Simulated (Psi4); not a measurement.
# COF2 (carbonyl fluoride) at PBE0/aug-cc-pVDZ

What is the vertical electron affinity of COF2 (carbonyl fluoride) at PBE0/aug-cc-pVDZ? 

The calculation is run with Psi4 1.11.

1 further run of the same task is left out (it didn't finish).

**Experimental background.**

NIST CCCBDB quotes, for the gas: dipole moment 0.95 D.

The results are compared with them further down.

### 1 The structure to begin with

The species is COF2 (4 atoms), meant as a singlet with charge 0. SMILES: `O=C(F)F`. Geometry: relaxed at PBE0-D4/def2-TZVP.

Bond lengths: O1–C2 1.169 Å, C2–F3 1.309 Å, C2–F4 1.309 Å. Angles: O1–C2–F3 126.1°, O1–C2–F4 126.1°, F3–C2–F4 107.8°.

### 2 Energy and gradient at PBE0/aug-cc-pVDZ

Contents of input.dat:

```
memory 1600 MB

molecule mol {
  O     -1.242660    -0.157400     0.153910
  C     -0.091830    -0.011630     0.011370
  F      0.845490    -0.826670     0.424670
  F      0.488990     0.995700    -0.589960
  symmetry c1
  no_reorient
  no_com
}

set globals {
  basis aug-cc-pVDZ
  puream true
  e_convergence 1e-09
  d_convergence 1e-08
  scf_type pk
  dft_radial_points 99
  dft_spherical_points 590
}

E, wfn = gradient('pbe0', return_wfn=True)
oeprop(wfn, 'WIBERG_LOWDIN_INDICES', 'QUADRUPOLE', 'MULLIKEN_CHARGES', title='PBE0')
```

Launch:

```bash
$ psi4 input.dat output.dat -n 1
```

output.dat:

```text
[...]
  Running in c1 symmetry.
[...]
  Nuclear repulsion =  120.136422940772263
[...]
  Multiplicity = 1
[...]
  Nalpha       = 16
  Nbeta        = 16
[...]
    Number of basis functions: 92
[...]
   @RKS iter   1:  -312.60694680632992   -1.50320e-01   6.99748e-03 DIIS/ADIIS
[...]
   @RKS iter  11:  -312.75385610293102   -3.97904e-13   5.11605e-09 DIIS
[...]
    Orbital Energies [Eh]
    ---------------------
    Doubly Occupied:
       1A    -24.877841     2A    -24.877839     3A    -19.280542
       4A    -10.503638     5A     -1.390548     6A     -1.317229
       7A     -1.159016     8A     -0.731707     9A     -0.659684
      10A     -0.609452    11A     -0.579949    12A     -0.510298
      13A     -0.503879    14A     -0.489249    15A     -0.427052
      16A     -0.382300
[...]
  @RKS Final Energy:  -312.75385610293102
   => Energetics <=
    Nuclear Repulsion Energy =            120.1364229407722632
    One-Electron Energy =                -670.4839825755309448
    Two-Electron Energy =                 263.8233524916096826
    DFT Exchange-Correlation Energy =     -26.2296489597820148
    Empirical Dispersion Energy =           0.0000000000000000
    VV10 Nonlocal Energy =                  0.0000000000000000
    Total Energy =                       -312.7538561029310245
[...]
  -Total Gradient:
     Atom            X                  Y                   Z
    ------   -----------------  -----------------  -----------------
       1        0.014633751412     0.001853536927    -0.001812411439
       2       -0.003513602726    -0.000442688061     0.000433672629
       3       -0.006820736307     0.005747888507    -0.002903694540
       4       -0.004297846585    -0.007158549564     0.004282245617
[...]
 Multipole Moments:
 ------------------------------------------------------------------------------------
     Multipole            Electronic (a.u.)      Nuclear  (a.u.)        Total (a.u.)
 ------------------------------------------------------------------------------------
 L = 1.  Multiply by 2.5417464519 to convert [e a0] to [Debye]
 Dipole X            :         -2.4451420            2.8687176            0.4235756
 Dipole Y            :         -0.3097154            0.3633754            0.0536600
 Dipole Z            :          0.3030083           -0.3554764           -0.0524681
 Magnitude           :                                                    0.4301728
 L = 2.  Multiply by 1.3450342976 to convert [e a0^2] to [Debye ang]
 Quadrupole XX       :        -92.0551019           74.9563242          -17.0987777
 Quadrupole XY       :          1.0648316           -1.2045898           -0.1397582
[...]
  Mulliken Charges: (a.u.)
   Center  Symbol    Alpha    Beta     Spin     Total
       1     O     4.16536  4.16536  0.00000 -0.33072
       2     C     2.50455  2.50455  0.00000  0.99090
       3     F     4.66505  4.66505  0.00000 -0.33009
       4     F     4.66504  4.66504  0.00000 -0.33009
   Total alpha = 16.00000, Total beta = 16.00000, Total charge =  0.00000
  Wiberg Bond Indices using Orthogonal Lowdin Orbitals:
[...]
```

It took 13 s on 1 thread of Intel Xeon 6975P-C (Granite Rapids), shared host; peak memory 0.96 GiB.

### 3 The doublet anion at the same level

Contents of calc.py:

```python
import psi4

psi4.set_memory(1600000000)
psi4.set_num_threads(1)
psi4.set_output_file('psi4.out', False)

molecule = psi4.geometry("""
-1 2
O     -1.242660    -0.157400     0.153910
C     -0.091830    -0.011630     0.011370
F      0.845490    -0.826670     0.424670
F      0.488990     0.995700    -0.589960
symmetry c1
""")

options = {'reference': 'uks', 'puream': True, 'e_convergence': 1e-09, 'd_convergence': 1e-08, 'scf_type': 'pk', 'dft_radial_points': 99, 'dft_spherical_points': 590, 'maxiter': 100}
psi4.set_options(options)

e_tot, wfn = psi4.gradient('pbe0/aug-cc-pVDZ', return_wfn=True)
print('gradient / Eh bohr^-1')
print(e_tot.np.round(6))
print(f'energy = {wfn.energy():.10f} Eh')
for k, v in sorted(psi4.core.scalar_variables().items()):
    print(f'{k:45s} {v:18.10f}')
```

Launch:

```bash
$ python calc.py
```

psi4.out:

```text
[...]
  Running in c1 symmetry.
[...]
  Nuclear repulsion =  120.136422940772235
[...]
  Multiplicity = 2
[...]
  Nalpha       = 17
  Nbeta        = 16
[...]
    Number of basis functions: 92
[...]
   @UKS iter   1:  -312.42867533684910    2.79512e-02   8.33775e-03 ADIIS/DIIS
[...]
   @UKS iter  15:  -312.71131924416528   -7.95808e-12   7.91548e-09 DIIS
[...]
   @S^2 Observed:                7.502514862E-01
[...]
    Orbital Energies [Eh]
    ---------------------
    Alpha Occupied:
       1A    -24.688466     2A    -24.688464     3A    -19.096950
       4A    -10.317860     5A     -1.201673     6A     -1.128997
       7A     -0.976035     8A     -0.545127     9A     -0.472968
      10A     -0.421941    11A     -0.397206    12A     -0.321466
      13A     -0.321205    14A     -0.302430    15A     -0.243596
      16A     -0.201613    17A      0.088789
    Alpha Virtual:
      18A      0.142955    19A      0.153002    20A      0.156195
      21A      0.164707    22A      0.271814    23A      0.280006
      24A      0.298016    25A      0.301128    26A      0.318742
[...]
  @UKS Final Energy:  -312.71131924416528
   => Energetics <=
    Nuclear Repulsion Energy =            120.1364229407722348
    One-Electron Energy =                -676.3940506627263858
    Two-Electron Energy =                 269.8660475148203091
    DFT Exchange-Correlation Energy =     -26.3197390370314608
    Empirical Dispersion Energy =           0.0000000000000000
    VV10 Nonlocal Energy =                  0.0000000000000000
    Total Energy =                       -312.7113192441652814
[...]
 Multipole Moments:
 ------------------------------------------------------------------------------------
     Multipole            Electronic (a.u.)      Nuclear  (a.u.)        Total (a.u.)
 ------------------------------------------------------------------------------------
 L = 1.  Multiply by 2.5417464519 to convert [e a0] to [Debye]
 Dipole X            :          0.9339411           -1.1401014           -0.2061603
 Dipole Y            :          0.1182759           -0.1444089           -0.0261330
 Dipole Z            :         -0.1156602            0.1412094            0.0255492
 Magnitude           :                                                    0.2093747
[...]
  -Total Gradient:
     Atom            X                  Y                   Z
    ------   -----------------  -----------------  -----------------
       1        0.027801415206     0.003521348992    -0.003443554585
       2       -0.009632255656    -0.001217795280     0.001192222999
       3       -0.012023846092     0.013882596104    -0.007245026538
       4       -0.006143433348    -0.016185922448     0.009496131598
[...]
```

The script printed:

```text
gradient / Eh bohr^-1
[[ 0.027801  0.003521 -0.003444]
 [-0.009632 -0.001218  0.001192]
 [-0.012024  0.013883 -0.007245]
 [-0.006143 -0.016186  0.009496]]
energy = -312.7113192442 Eh
CURRENT ENERGY                                   -312.7113192442
CURRENT REFERENCE ENERGY                         -312.7113192442
DD SOLVATION ENERGY                                 0.0000000000
DFT FUNCTIONAL TOTAL ENERGY                      -312.7113192442
DFT TOTAL ENERGY                                 -312.7113192442
DFT VV10 ENERGY                                     0.0000000000
DFT XC ENERGY                                     -26.3197390370
GRID ELECTRONS ALPHA                               16.9999999328
GRID ELECTRONS BETA                                15.9999999580
GRID ELECTRONS TOTAL                               32.9999998908
NUCLEAR REPULSION ENERGY                          120.1364229408
ONE-ELECTRON ENERGY                              -676.3940506627
PCM POLARIZATION ENERGY                             0.0000000000
PE ENERGY                                           0.0000000000
SCF ITERATION ENERGY                             -312.7113192442
SCF ITERATIONS                                     15.0000000000
SCF TOTAL ENERGY                                 -312.7113192442
TWO-ELECTRON ENERGY                               269.8660475148
XC GRID RADIAL POINTS                              99.0000000000
XC GRID SPHERICAL POINTS                          590.0000000000
XC GRID TOTAL POINTS                           228515.0000000000
```

It took 21 s on 1 thread of Intel Xeon 6975P-C (Granite Rapids), shared host; peak memory 0.94 GiB.

### 4 What came out

At PBE0/aug-cc-pVDZ:

| quantity | value |
| --- | --- |
| singlet COF2: total energy | -312.75386 Eh |
| singlet COF2: dipole moment | 1.09 D |
| singlet COF2: HOMO energy | -10.40 eV |
| singlet COF2: LUMO energy | -0.51 eV |
| singlet COF2: HOMO–LUMO gap | 9.89 eV |
| singlet COF2: largest force on an atom | 0.764 eV/Å |
| doublet anion: total energy | -312.71132 Eh |
| doublet anion: HOMO energy (highest over α and β) | 2.42 eV |
| doublet anion: LUMO energy (lowest over α and β) | 3.89 eV |
| doublet anion: ⟨S²⟩ | 0.750 |
| doublet anion: largest force on an atom | 1.452 eV/Å |
| vertical electron affinity (to the doublet anion) | -1.157 eV |

The anion lies 1.16 eV (27 kcal/mol) above the neutral: the electron isn't bound at this level, and such a value depends on the basis. The largest force (singlet COF2) is 0.76 eV/Å: the shape isn't a stationary point for this species at this level. At PBE0/aug-cc-pVDZ: Experiment gives 0.95 D for the dipole moment (NIST CCCBDB), so the computed value is 0.14 D (15 %) too high. The HOMO (doublet anion) lies at positive energy, 2.42 eV; only total energies tell whether the electron is bound.
